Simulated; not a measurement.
**AlBH₅ (doublet): one geometry, many settings at distance Al1–H4 along a hydrogen transfer = 2.147 Å**

What do other methods and options give for AlBH₅ (doublet) at this geometry, and how long do they take?

The runs use an electronic-structure code, Gaussian basis; the settings change from run to run.

8 further runs of the same task are left out: 2 for a mislabelled method, 5 that didn't finish, 1 set aside as unsound or not needed.

### 1 The geometry

The geometry derives from fragments relaxed apart (PBE0/def2-TZVP) and kept rigid, so it is no stationary point. A hydrogen atom is moved between rigid fragments.

7 atoms, charge 0, spin multiplicity 2.

Atoms are counted from 1 here; the program's logs count them from 0.

Bond lengths: Al1–H2 1.586 Å, Al1–H3 1.586 Å, H4–B5 1.394 Å, B5–H6 1.191 Å, B5–H7 1.191 Å. Angles: H2–Al1–H3 120.0°, H4–B5–H6 115.3°, H4–B5–H7 115.3°, H6–B5–H7 129.4°.

### 2 MP2 on ROHF/cc-pVDZ

in.yaml reads:

```yaml
crystal:
  periodic: [false, false, false]
  atoms:
    - {symbol: Al, position_ang: [-1.097580, 0.000000, 0.000000]}
    - {symbol: H, position_ang: [-1.890504, 1.373384, 0.000000]}
    - {symbol: H, position_ang: [-1.890504, -1.373384, 0.000000]}
    - {symbol: H, position_ang: [1.049420, 0.000000, 0.000000]}
    - {symbol: B, position_ang: [2.443420, 0.000000, 0.000000]}
    - {symbol: H, position_ang: [2.952493, 0.000000, 1.077008]}
    - {symbol: H, position_ang: [2.952493, 0.000000, -1.077008]}
basis:
  gaussian: {orbitals: cc-pVDZ}
magnetization: {spin_polarized: false, initial_magnetization: 1}
correlation: {method: mp2, electrons: outside_noble_gas}
output: {forces: true}
```

The run is started by

```sh
> dft run in.yaml --threads 1 --pin off --events-out ev --progress --plain --max-ram 2393MiB
```

Output (excerpt; [...] marks lines left out):

```text
Functional definition: HF
  name "HF"
  cite "Fock, Z. Phys. 61, 126 (1930) doi:10.1007/BF01340294"
  parent pbe
[...]
525 factors; integrals over basis functions are off by at most 1.2e-3 eV
[...]
mean field -7330.08630171 eV, -269.3757030770 hartree, gradient 1.2e-6 eV, S^2 0.750000; 10 other end points of the search recorded, 0 dependent functions left out
[...]
6 core orbitals not correlated: weight in the atoms' cores, before any rotation towards them, 1.000 or more for the frozen orbitals, at most 0.000 for the correlated occupied ones
reference -7330.08630171 eV, -269.3757030770 hartree; 6, 5 occupied and 45, 46 virtual orbitals, 525 factors
second order -4.26715421 eV of doubles, -0.03686429 eV of singles
[...]
Total energy: -7334.39032021 eV, -269.5338728395 hartree
Atom 0 at    -1.097580     0.000000     0.000000 Å, force    -0.320159     0.000000     0.000000 eV/Å
Atom 1 at    -1.890504     1.373384     0.000000 Å, force    -0.245399     0.159662    -0.000000 eV/Å
Atom 2 at    -1.890504    -1.373384     0.000000 Å, force    -0.245399    -0.159662    -0.000000 eV/Å
Atom 3 at     1.049420     0.000000     0.000000 Å, force     2.596283    -0.000000    -0.000000 eV/Å
Atom 4 at     2.443420     0.000000     0.000000 Å, force    -2.637751    -0.000000    -0.000000 eV/Å
Atom 5 at     2.952493     0.000000     1.077008 Å, force     0.426213    -0.000000     0.129003 eV/Å
Atom 6 at     2.952493     0.000000    -1.077008 Å, force     0.426213     0.000000    -0.129003 eV/Å
Dipole moment:     0.309171    -0.000000    -0.000000 e Å
```

Run time: 1.7 s. Hardware: 1 thread of AMD EPYC 9R14, shared host.

### 3 MP2 on ROHF/def2-SVP

in.yaml: that of step 2 with these lines changed.

```diff
@@ -11,5 +11,4 @@
 basis:
-  gaussian: {orbitals: cc-pVDZ}
+  gaussian: {orbitals: def2-SVP}
 magnetization: {spin_polarized: false, initial_magnetization: 1}
 correlation: {method: mp2, electrons: outside_noble_gas}
-output: {forces: true}
```

Launched as before.

Output (excerpt; [...] marks lines left out):

```text
Functional definition: HF
  name "HF"
  cite "Fock, Z. Phys. 61, 126 (1930) doi:10.1007/BF01340294"
  parent pbe
[...]
563 factors; integrals over basis functions are off by at most 1.3e-3 eV
[...]
mean field -7327.39428855 eV, -269.2767734180 hartree, gradient 3.0e-6 eV, S^2 0.750000; 10 other end points of the search recorded, 0 dependent functions left out
[...]
6 core orbitals not correlated: weight in the atoms' cores, before any rotation towards them, 1.000 or more for the frozen orbitals, at most 0.000 for the correlated occupied ones
reference -7327.39428855 eV, -269.2767734180 hartree; 6, 5 occupied and 45, 46 virtual orbitals, 563 factors
second order -4.22701764 eV of doubles, -0.03627842 eV of singles
Total energy: -7331.65758461 eV, -269.4334466585 hartree
```

Wall time 1.4 s (1 thread of AMD EPYC 9R14, shared host).

### 4 CISD/STO-3G

in.yaml: that of step 3 with these lines changed.

```diff
@@ -11,4 +11,5 @@
 basis:
-  gaussian: {orbitals: def2-SVP}
+  gaussian: {orbitals: STO-3G}
 magnetization: {spin_polarized: false, initial_magnetization: 1}
-correlation: {method: mp2, electrons: outside_noble_gas}
+correlation: {active_space: {ras: {orbitals: [5, 1, 7], electrons: 11, max_holes: 2, max_particles: 2}, fixed_orbitals: true}}
+accuracy: high
```

Same command.

Output:

```text
Functional definition: HF
  name "HF"
  cite "Fock, Z. Phys. 61, 126 (1930) doi:10.1007/BF01340294"
  parent pbe
  exchange = exact_x
  correlation = 0
308 factors; integrals over basis functions are off by at most 3.5e-8 eV
mean field evaluation 1: about -7239.5795 eV, gradient 1.4e1 eV
mean field evaluation 2: about -7239.5952 eV, gradient 1.4e1 eV
mean field evaluation 4: about -7241.1684 eV, gradient 7.4e-1 eV
mean field evaluation 8: about -7241.1741 eV, gradient 9.0e-5 eV
mean field evaluation 16: about -7239.3232 eV, gradient 3.5e-3 eV
mean field evaluation 32: about -7239.3217 eV, gradient 3.8e-1 eV
mean field -7241.17405990 eV, -266.1082384574 hartree, gradient 1.4e-8 eV, S^2 0.750000; 4 other end points of the search recorded, 0 dependent functions left out
reference -7241.17405990 eV, -266.1082384574 hartree; 12, 11 occupied and 7, 8 virtual orbitals, 308 factors
state -7243.75929433 eV, -266.2032440703 hartree
Total energy: -7243.75929433 eV, -266.2032440703 hartree
```

Wall time 0.33 s (1 thread of AMD EPYC 9R14, shared host).

From the report: 949 determinants.

### 5 CCSD(T)/def2-mTZVP

in.yaml: that of step 4 with these lines changed.

```diff
@@ -11,5 +11,6 @@
 basis:
-  gaussian: {orbitals: STO-3G}
+  gaussian: {orbitals: def2-mTZVP, point_charges: [{charge: 0.50, position_ang: [7.379, -0.037, -0.832]}]}
 magnetization: {spin_polarized: false, initial_magnetization: 1}
-correlation: {active_space: {ras: {orbitals: [5, 1, 7], electrons: 11, max_holes: 2, max_particles: 2}, fixed_orbitals: true}}
-accuracy: high
+hamiltonian: {xc: {name: B3LYP}}
+correlation: {method: ccsd_t, electrons: outside_noble_gas}
+scf: {lower_state_search: light}
```

The command is unchanged.

Output (excerpt; [...] marks lines left out):

```text
Functional definition: B3LYP
  name "B3LYP"
  cite "Stephens, Devlin, Chabalowski & Frisch, J. Phys. Chem. 98, 11623 (1994) doi:10.1021/j100096a001"
  cite "Becke, Phys. Rev. A 38, 3098 (1988) doi:10.1103/PhysRevA.38.3098"
  cite "Lee, Yang & Parr, Phys. Rev. B 37, 785 (1988) doi:10.1103/PhysRevB.37.785"
  cite "Vosko, Wilk & Nusair, Can. J. Phys. 58, 1200 (1980) doi:10.1139/p80-159"
[...]
550 factors; integrals over basis functions are off by at most 1.0e-3 eV
[...]
mean field -7351.95529202 eV, -270.1793736475 hartree, gradient 2.7e-6 eV, S^2 0.750000; 6 other end points of the search recorded, 0 dependent functions left out
[...]
6 core orbitals not correlated: weight in the atoms' cores, before any rotation towards them, 1.000 or more for the frozen orbitals, at most 0.000 for the correlated occupied ones
reference -7329.78708745 eV, -269.3647071557 hartree; 6, 5 occupied and 44, 45 virtual orbitals, 550 factors
second order -3.47124359 eV of doubles, -0.25894552 eV of singles
cycle   1  -4.27798866 eV  change   -5.5e-1 eV  update   6.1e-2
[...]
cycle  11  -4.53586638 eV  change   -5.2e-7 eV  update   1.3e-5
perturbative correction -0.09842743 eV, -0.0036171414 hartree
Total energy: -7334.42138126 eV, -269.5350143120 hartree
```

Run time: 6 s. Hardware: 1 thread of AMD EPYC 9R14, shared host.

From the report: correlation -4.6343 eV; T1 0.017; largest double amplitude 0.04. The orbitals are Kohn-Sham ones, so correlation energy and T1 don't compare with those on Hartree-Fock orbitals.

### 6 All runs side by side

Where basis and cores are those of an earlier UCCSDT(Q)/cc-pVDZ run (-7335.7304 eV), and the state is the same kind, the miss against it is given.

```
                                                        level         correlated  functions  energy (eV)  from UCCSDT(Q) (meV)    time
                                          MP2 on ROHF/cc-pVDZ  outside noble gas         57   -7334.3903                1340.1   1.7 s
                                         MP2 on ROHF/def2-SVP  outside noble gas         57   -7331.6576                         1.4 s
                                                  CISD/STO-3G  outside noble gas         19   -7243.7593                        0.33 s
CCSD(T)/def2-mTZVP (beside a point charge, on B3LYP orbitals)  outside noble gas         56   -7334.4214                           6 s
```

### 7 Outcome

| quantity | value |
| --- | --- |
| runs | 4 |
| quickest | CISD/STO-3G, 0.33 s |
| slowest | CCSD(T)/def2-mTZVP (beside a point charge, on B3LYP orbitals), 6 s |

Total energies in different bases, with other cores or another treatment of relativity can't be set against each other. CCSD(T)/def2-mTZVP (beside a point charge, on B3LYP orbitals) took 18 times as long as CISD/STO-3G; the jobs differ in more than the method.
